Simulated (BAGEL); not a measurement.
# B3LYP/6-31G(d) (density fitting with qzvpp-jkfit, spherical functions) run of SiH3Cl (chlorosilane)

Aim: the energy change on altering one bond length of SiH3Cl (chlorosilane) at B3LYP/6-31G* (density fitting with qzvpp-jkfit, spherical functions), from 2 runs. 

The results are computed with BAGEL 1.2.2.

19 further runs of the same task are left out: 4 that didn't finish, 15 set aside as unsound or not needed.

**What was measured.**

NIST CCCBDB quotes, for the gas: dipole moment 1.31 D.

The results are compared with them further down.

## (1) The system as given

The species is SiH3Cl (5 atoms), meant as a singlet with charge 0. As SMILES, `[SiH3]Cl`. The shape is that of a PBE0-D4/def2-TZVP optimisation.

Bond lengths: Si1–Cl2 2.054 Å, Si1–H3 1.481 Å, Si1–H4 1.481 Å, Si1–H5 1.481 Å. Angles: Cl2–Si1–H3 108.5°, Cl2–Si1–H4 108.5°, Cl2–Si1–H5 108.5°, H3–Si1–H4 110.4°, H3–Si1–H5 110.4°, H4–Si1–H5 110.4°.

## (2) A single-point energy at B3LYP/6-31G(d) (density fitting with qzvpp-jkfit, spherical functions)

job.json

```json
{ "bagel" : [

{
  "title" : "molecule",
  "basis" : "6-31gs.json",
  "df_basis" : "qzvpp-jkfit",
  "angstrom" : "true",
  "geometry" : [
    { "atom" : "Si", "xyz" : [      -0.112000,       0.018600,      -0.030900 ] },
    { "atom" : "Cl", "xyz" : [       1.838300,      -0.513500,       0.329900 ] },
    { "atom" : "H", "xyz" : [      -0.950900,      -0.488300,       1.079100 ] },
    { "atom" : "H", "xyz" : [      -0.534700,      -0.585700,      -1.314900 ] },
    { "atom" : "H", "xyz" : [      -0.190800,       1.495400,      -0.104700 ] }
  ]
},

{
  "title" : "ks",
  "xc_func" : "b3lyp",
  "charge" : 0
},

{
  "title" : "print",
  "file" : "orbitals.molden",
  "orbitals" : "true"
}

]}
```

The basis set 6-31G* is read from a file made from the Basis Set Exchange's data (not shown).

Run with:

```console
$ BAGEL_NUM_THREADS=1 BAGEL job.json > job.out
```

The log of the run:

```text
* using 1 threads per process

  ===============================================================
  ===============================================================

  *** Geometry ***

  { "atom" : "Si", "xyz" : [     -0.211649,      0.035149,     -0.058393 ] },
  { "atom" : "Cl", "xyz" : [      3.473884,     -0.970374,      0.623421 ] },
  { "atom" : "H", "xyz" : [     -1.796941,     -0.922753,      2.039203 ] },
  { "atom" : "H", "xyz" : [     -1.010437,     -1.106813,     -2.484801 ] },
  { "atom" : "H", "xyz" : [     -0.360560,      2.825896,     -0.197854 ] },

  Number of auxiliary basis functions:      310

  Since a DF basis is specified, we compute 2- and 3-index integrals:
    o Being stored without compression. Storage requirement is 0.004 GB

  Number of basis functions:       42
  Number of electrons      :       34

    * METHOD: MOLECULE                             0.08

  *** Kohn-Sham DFT ***

    * Removing 7024 points whose weight is below 1.00e-10
    * Grid points: 67506

  === Nuclear Repulsion ===
    86.3372182166

       - DIIS with orbital gradients will be used.

  === KS iteration (b3lyp / 6-31gs.json) ===
      0       -732.34861861          0.13359866           0.12
      1       -731.97023104          0.12758557           0.11
      2       -728.87067358          0.11645909           0.10
      3       -750.27486970          0.06415292           0.10
      4       -751.50715592          0.01036932           0.10
      5       -751.52195413          0.00456847           0.10
      6       -751.52557339          0.00115737           0.10
      7       -751.52586193          0.00029090           0.10
      8       -751.52588662          0.00004603           0.10
      9       -751.52588733          0.00000983           0.10
     10       -751.52588736          0.00000088           0.10
     11       -751.52588736          0.00000008           0.10
     12       -751.52588736          0.00000001           0.10
    * SCF iteration converged.

    * Permanent dipole moment:
           (    0.628151,    -0.171424,     0.116289) a.u.

    * METHOD: KS                                   1.54

    * METHOD: PRINT                                0.01

  ===============================================================
```

Wall time 1.8 s (1 thread of Arm Neoverse V1, shared host); peak memory 0.17 GiB.

## (3) The distorted shape at the same level

calc.json

```json
{ "bagel" : [

{
  "title" : "molecule",
  "basis" : "6-31gs.json",
  "df_basis" : "qzvpp-jkfit",
  "angstrom" : true,
  "geometry" : [
    { "atom" : "Si", "xyz" : [   -0.017442,   -1.753530,    0.057658 ] },
    { "atom" : "Cl", "xyz" : [    1.932858,   -2.285630,    0.418458 ] },
    { "atom" : "H", "xyz" : [   -0.856342,   -2.260430,    1.167658 ] },
    { "atom" : "H", "xyz" : [   -0.440142,   -2.357830,   -1.226342 ] },
    { "atom" : "H", "xyz" : [   -0.190800,    1.495400,   -0.104700 ] }
  ]
},
{
  "title" : "ks",
  "xc_func" : "b3lyp"
},
{
  "title" : "print",
  "file" : "orbitals.molden",
  "orbitals" : true
}

]}
```

The basis set 6-31G* is read from a file made from the Basis Set Exchange's data (not shown).

Run with:

```console
$ BAGEL_NUM_THREADS=1 BAGEL calc.json > calc.out
```

The log of the run:

```text
* using 1 threads per process

  ===============================================================
  ===============================================================

  *** Geometry ***

  { "atom" : "Si", "xyz" : [     -0.032961,     -3.313691,      0.108958 ] },
  { "atom" : "Cl", "xyz" : [      3.652572,     -4.319215,      0.790771 ] },
  { "atom" : "H", "xyz" : [     -1.618252,     -4.271594,      2.206554 ] },
  { "atom" : "H", "xyz" : [     -0.831748,     -4.455653,     -2.317451 ] },
  { "atom" : "H", "xyz" : [     -0.360560,      2.825896,     -0.197854 ] },

  Number of auxiliary basis functions:      310

  Since a DF basis is specified, we compute 2- and 3-index integrals:
    o Being stored without compression. Storage requirement is 0.004 GB

  Number of basis functions:       42
  Number of electrons      :       34

    * METHOD: MOLECULE                             0.07

  *** Kohn-Sham DFT ***

    * Removing 6131 points whose weight is below 1.00e-10
    * Grid points: 68399

  === Nuclear Repulsion ===
    82.3809961445

       - DIIS with orbital gradients will be used.

  === KS iteration (b3lyp / 6-31gs.json) ===
      0       -732.65682258          0.13377158           0.11
      1       -732.92904463          0.12393723           0.11
      2       -729.49786426          0.11383473           0.10
      3       -749.57693488          0.07411224           0.10
      4       -751.14508041          0.01590479           0.10
      5       -751.09694737          0.01708454           0.10
      6       -751.34430136          0.00818502           0.10
      7       -751.32725161          0.01000821           0.10
      8       -751.31655673          0.01098187           0.10
      9       -751.27103654          0.01418228           0.10
     10       -751.26458012          0.01488390           0.10
     11       -751.31099692          0.01163090           0.10
     12       -751.29854090          0.01287699           0.10
     13       -751.28946163          0.01356381           0.10
     14       -751.27831500          0.01432360           0.10
     15       -751.28127232          0.01411891           0.10
     16       -751.30285074          0.01281904           0.10
     17       -751.28673472          0.01372290           0.10
     18       -751.28749417          0.01368798           0.10
     19       -751.29614730          0.01304115           0.10
     20       -751.30996892          0.01144223           0.10
     21       -751.35626156          0.00432194           0.10
     22       -751.36075223          0.00239849           0.10
     23       -751.36160919          0.00159798           0.10
     24       -751.36235127          0.00058748           0.10
     25       -751.36246680          0.00002306           0.10
     26       -751.36246695          0.00000482           0.10
     27       -751.36246695          0.00000100           0.10
     28       -751.36246695          0.00000066           0.10
     29       -751.36246695          0.00000018           0.10
     30       -751.36246695          0.00000003           0.10
     31       -751.36246695          0.00000001           0.10
    * SCF iteration converged.

    * Permanent dipole moment:
           (    0.433977,     0.706385,     0.046789) a.u.

    * METHOD: KS                                   3.35

    * METHOD: PRINT                                0.01

  ===============================================================
```

It took 3.6 s on 1 thread of Arm Neoverse V1, shared host; peak memory 0.18 GiB.

## (4) Results

At B3LYP/6-31G* (density fitting with qzvpp-jkfit, spherical functions):

| quantity | value |
| --- | --- |
| first shape: total energy | -751.52589 Eh |
| first shape: dipole moment | 1.68 D |
| first shape: HOMO energy | -8.66 eV |
| first shape: LUMO energy | -0.24 eV |
| first shape: HOMO–LUMO gap | 8.42 eV |
| distorted shape: total energy | -751.36247 Eh |
| distorted shape: dipole moment | 2.11 D |
| distorted shape: HOMO energy | -6.48 eV |
| distorted shape: LUMO energy | -4.05 eV |
| distorted shape: HOMO–LUMO gap | 2.43 eV |
| energy change with the Si1–H5 bond stretched from 1.481 to 3.258 Å | 4.447 eV |

What this shows: One bond (distorted shape) is far stretched, which a spin-restricted single reference describes badly; a broken-symmetry solution may lie lower. With the Si1–H5 bond stretched from 1.481 to 3.258 Å the energy rises by 4.45 eV (103 kcal/mol). The first shape isn't relaxed at this level, so the change isn't measured from a minimum. A restricted reference can't describe the breaking bond well at this length. Experiment gives 1.31 D for the dipole moment (NIST CCCBDB), so the computed value is 0.37 D (28 %) too high.
